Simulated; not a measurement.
## ZrS3 (P2₁/m, No. 11; structure not from a measured cell), band gap

Reference value: 1.91 eV (measured, temperature not stated, the source names no phase, not corrected to a static lattice, measured, cited, our sources range from 1.91 to 2.00; as tabulated in Island et al. (2017), arXiv:1702.01865).

```csv
level (code),value (eV)
LDA,0.88
PBEsol+SOC,0.92 (indirect)
r²SCAN+SOC,1.37 (indirect)
HSE06,1.89
PBE0,…
```

Question: Some entries are withheld; supply them.

Answer: 
- PBE0, value (eV): 2.59

Differences against the reference: LDA -1.03 eV, PBEsol+SOC -0.99 eV, r²SCAN+SOC -0.54 eV, HSE06 -0.02 eV, PBE0 +0.68 eV.

Of the ranked levels HSE06 (-0.02 eV) comes nearest. Farthest off among them: LDA (-1.03 eV). Of the ranked levels only HSE06 lands within 0.3 eV.

Density-functional gaps are differences of (generalised) Kohn–Sham levels of a static lattice; semilocal ones lie below quasiparticle gaps as a rule. Measured gaps hold zero-point and thermal shifts unless a correction is named. Levels without +SOC have no spin–orbit coupling; where heavier elements are present it shifts gaps, mostly down, and can invert bands.  Values are at the PBEsol cell. Cutoffs and k meshes differ between the levels. The program's density-functional and Hartree–Fock values are scalar-relativistic unless marked +SOC, with PAW data made under PBE.

Differences are worked out from the printed values.
